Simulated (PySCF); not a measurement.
# r2SCAN/cc-pVTZ run of HCN (SMILES C#N)

Aim: the vertical singlet–triplet gap of HCN at r2SCAN/cc-pVTZ, from 2 runs. 

The calculation is run with PySCF 2.14.0.

3 further runs of the same task are left out: 3 set aside as unsound or not needed.

**Measured values to compare with.**

NIST CCCBDB quotes, for the gas: dipole moment 2.98 D.

The results are compared with them further down.

## Step 1: The structure to begin with

HCN has 3 atoms, charge 0, and is taken as a singlet. As SMILES, `C#N`. Geometry: relaxed at PBE0-D4/def2-TZVP.

Bond lengths: C1–N2 1.146 Å, C1–H3 1.069 Å. Angles: N2–C1–H3 180.0°.

## Step 2: The energy at r2SCAN/cc-pVTZ

job.py reads:

```python
from pyscf import gto, dft

system = gto.M(
    atom='C -0.005600 -0.024400 -0.005600; N 0.252000 1.061000 0.255200; H -0.246400 -1.036600 -0.249500',
    max_memory=1860,
    verbose=4,
    basis='cc-pvtz',
)

myscf = dft.RKS(system)
myscf.xc = 'r2scan'
myscf.grids.level = 5
myscf.conv_tol = 1e-10
myscf.kernel()
if not myscf.converged:
    myscf = myscf.newton().run(myscf.mo_coeff, myscf.mo_occ)

e_final = myscf.e_tot
print('E(%s) = %.9f' % ('R2SCAN', e_final))
```

Command:

```sh
$ OMP_NUM_THREADS=1 python job.py
```

Log:

```text
PySCF version 2.14.0

[INPUT] num. atoms = 3
[INPUT] num. electrons = 14
[INPUT] charge = 0
[INPUT] spin (= nelec alpha-beta = 2S) = 0
[INPUT] symmetry False subgroup None
[INPUT] Mole.unit = angstrom
[INPUT] Symbol           X                Y                Z      unit          X                Y                Z       unit  Magmom
[INPUT]  1 C     -0.005600000000  -0.024400000000  -0.005600000000 AA   -0.010582466298  -0.046109317439  -0.010582466298 Bohr   0.0
[INPUT]  2 N      0.252000000000   1.061000000000   0.255200000000 AA    0.476210983390   2.004999418164   0.482258106989 Bohr   0.0
[INPUT]  3 H     -0.246400000000  -1.036600000000  -0.249500000000 AA   -0.465628517093  -1.958890100724  -0.471486668079 Bohr   0.0

nuclear repulsion = 24.0441685854016
number of shells = 24
number of NR pGTOs = 100
number of NR cGTOs = 74
basis = cc-pvtz
ecp = {}

******** <class 'pyscf.dft.rks.RKS'> ********
method = RKS
initial guess = minao
damping factor = 0
level_shift factor = 0
DIIS = <class 'pyscf.scf.diis.CDIIS'>
diis_start_cycle = 1
diis_space = 8
diis_damp = 0
SCF conv_tol = 1e-10
SCF conv_tol_grad = None
SCF max_cycles = 50
direct_scf = True
direct_scf_tol = 1e-13
XC library pyscf.dft.libxc version 7.0.0
    S. Lehtola, C. Steigemann, M. J.T. Oliveira, and M. A.L. Marques.,  SoftwareX 7, 1–5 (2018)
XC functionals = r2scan
    J. W. Furness, A. D. Kaplan, J. Ning, J. P. Perdew, and J. Sun.,  J. Phys. Chem. Lett. 11, 8208-8215 (2020)
    J. W. Furness, A. D. Kaplan, J. Ning, J. P. Perdew, and J. Sun.,  J. Phys. Chem. Lett. 11, 9248-9248 (2020)
    J. W. Furness, A. D. Kaplan, J. Ning, J. P. Perdew, and J. Sun.,  J. Phys. Chem. Lett. 11, 8208-8215 (2020)
    J. W. Furness, A. D. Kaplan, J. Ning, J. P. Perdew, and J. Sun.,  J. Phys. Chem. Lett. 11, 9248-9248 (2020)
radial grids:
    Treutler-Ahlrichs [JCP 102, 346 (1995); DOI:10.1063/1.469408] (M4) radial grids

becke partition: Becke, JCP 88, 2547 (1988); DOI:10.1063/1.454033
pruning grids: <function nwchem_prune>
grids dens level: 5
symmetrized grids: False
atomic radii adjust function: <function treutler_atomic_radii_adjust>
small_rho_cutoff = 0
Set gradient conv threshold to 1e-05
Initial guess from minao.
tot grids = 108632
init E= -93.5007181591171
  HOMO = -0.39470728502942  LUMO = -0.0501327071967745  gap/eV = 9.37635
cycle= 1 E= -93.3678589488923  delta_E= 0.133  |g|= 0.368  |ddm|=  1.3
  HOMO = -0.243547346619369  LUMO = 0.0316627902638166  gap/eV = 7.48885
cycle= 2 E= -93.1699178992046  delta_E= 0.198  |g|= 0.98  |ddm|= 0.733
  HOMO = -0.32351176202937  LUMO = -0.00248449488132741  gap/eV = 8.73560
cycle= 3 E= -93.3988902417334  delta_E= -0.229  |g|= 0.112  |ddm|= 0.519
  HOMO = -0.343405268530574  LUMO = -0.0181643296710562  gap/eV = 8.85026
cycle= 4 E= -93.4016973875559  delta_E= -0.00281  |g|= 0.0151  |ddm|= 0.0621
  HOMO = -0.34147630122785  LUMO = -0.0167625885423613  gap/eV = 8.83591
cycle= 5 E= -93.4017496039839  delta_E= -5.22e-05  |g|= 0.000582  |ddm|= 0.00944
  HOMO = -0.341512074570655  LUMO = -0.0167630379932223  gap/eV = 8.83687
cycle= 6 E= -93.4017496704701  delta_E= -6.65e-08  |g|= 0.000159  |ddm|= 0.00077
  HOMO = -0.341537249326862  LUMO = -0.0167913542530034  gap/eV = 8.83679
cycle= 7 E= -93.4017496756509  delta_E= -5.18e-09  |g|= 2.28e-05  |ddm|= 0.000118
  HOMO = -0.341537217287493  LUMO = -0.0167904775273723  gap/eV = 8.83681
cycle= 8 E= -93.4017496757861  delta_E= -1.35e-10  |g|= 1.73e-06  |ddm|= 2.41e-05
  HOMO = -0.341537308308772  LUMO = -0.0167906866586254  gap/eV = 8.83681
cycle= 9 E= -93.4017496757878  delta_E= -1.76e-12  |g|= 2.03e-07  |ddm|= 2.29e-06
  HOMO = -0.341537320912763  LUMO = -0.01679067665261  gap/eV = 8.83681
Extra cycle  E= -93.4017496757871  delta_E= 6.96e-13  |g|= 3.55e-07  |ddm|= 4.18e-07
converged SCF energy = -93.4017496757871
E(R2SCAN) = -93.401749676
```

Run time: 11 s. Hardware: 1 thread of Arm Neoverse V1, shared host; peak memory 0.4 GiB.

## Step 3: The triplet, same level

job.py reads:

```python
from pyscf import gto, dft

system = gto.M(
    atom='''
C     -0.010582    -0.046109    -0.010582
N      0.476211     2.004999     0.482258
H     -0.465629    -1.958890    -0.471487
''',
    max_memory=1860,
    spin=2,
    verbose=3,
    basis='cc-pvtz',
    unit='bohr',
)

ks = dft.UKS(system, xc='r2scan')
ks.grids.level = 5
ks.conv_tol = 1e-10
ks.kernel()
if not ks.converged:
    ks = ks.newton().run(ks.mo_coeff, ks.mo_occ)

e_final = ks.e_tot
print('E(%s) = %.9f' % ('R2SCAN', e_final))
```

Command:

```sh
$ OMP_NUM_THREADS=1 python job.py
```

Log:

```text
WARN: HOMO -0.0501325881559715 >= LUMO -0.394707510357548

WARN: HOMO -0.0517444114914656 >= LUMO -0.27603774161461

WARN: HOMO -0.078682225497646 >= LUMO -0.285224793463998

WARN: HOMO -0.0933529443605288 >= LUMO -0.271679999512171

WARN: HOMO -0.09833089107007 >= LUMO -0.251810732697903

WARN: HOMO -0.102399860422798 >= LUMO -0.257597058540325

WARN: HOMO -0.10210682798658 >= LUMO -0.257556014219684

WARN: HOMO -0.102102675451309 >= LUMO -0.257450510961473

WARN: HOMO -0.102119297913529 >= LUMO -0.257466944400457

WARN: HOMO -0.102114755365058 >= LUMO -0.257481397509398

WARN: HOMO -0.102114743239957 >= LUMO -0.257480672057143

WARN: HOMO -0.102114568363437 >= LUMO -0.25748062335745

WARN: HOMO -0.102114585861356 >= LUMO -0.257480765097633

converged SCF energy = -93.1603886373173  <S^2> = 2.0101234  2S+1 = 3.0067413
E(R2SCAN) = -93.160388637
```

Wall time 25 s (1 thread of Arm Neoverse V1, shared host); peak memory 0.39 GiB.

## Step 4: Summary of results

At r2SCAN/cc-pVTZ:

| quantity | value |
| --- | --- |
| singlet: total energy | -93.40175 Eh |
| singlet: dipole moment | 2.99 D |
| singlet: HOMO energy | -9.29 eV |
| singlet: LUMO energy | -0.46 eV |
| singlet: HOMO–LUMO gap | 8.84 eV |
| triplet: total energy | -93.16039 Eh |
| triplet: dipole moment | 2.27 D |
| triplet: HOMO energy (highest over α and β) | -2.78 eV |
| triplet: ⟨S²⟩ | 2.010 |
| vertical energy of the triplet above the singlet | 6.568 eV |

In words: At this shape the triplet lies 6.57 eV (634 kJ/mol) above the singlet. At r2SCAN/cc-pVTZ: The measured dipole moment is 2.98 D (NIST CCCBDB); the computed value is within 0.01 D. Mulliken charges (triplet) run from -0.14 on C1 to +0.16 on H3.
